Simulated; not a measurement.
Lattice thermal conductivity (direction average) of KCl (rock salt, Fm-3m) from the phonon Boltzmann equation with three-phonon and isotope scattering, r2SCAN functional, plane-wave PAW; third-order constants from a 54-atom supercell out to 6.7 Å, harmonic mesh 6×6×6, k mesh 6×6×6, scattering mesh 15×15×15.

```csv
T (K),κ (W/m/K)
200,?
250,13.3
300,11.2
400,8.65
500,7.04
600,5.95
800,4.56
```

Fit a power law y = A x^b to κ (y) against T (x) over the rows shown, predict the withheld row, and say how far to trust it.

With u = ln x and v = ln y, the means are 6.085 and 2.069, Σ(u−ū)(v−v̄) = -0.8680 and Σ(u−ū)² = 0.9453, so the slope is -0.918 and the intercept 7.657. The largest residual of the fit is 0.039 W/m/K in κ. At x = 200 it predicts 16.3; the computed value is 16.2, so the extrapolation misses by +0.1 (+0.7 %). The form of the fit is imposed, not derived, and one withheld row is a single test of it.

Computed at 300 K against measurement: lattice thermal conductivity 11 computed, 7.1 measured W/(m K) (+58 %; Cormac Toher, Corey Oses, Jose J. Plata et al., Physical Review Materials (2017), arXiv:1611.05714).  

Four-phonon, boundary and defect scattering are left out; adding them would lower the computed value. The cell and force constants are the same at every temperature, so thermal expansion is left out too, and the fitted exponent holds for a fixed volume.

Whether this phase is the stable one at each condition was not tested.
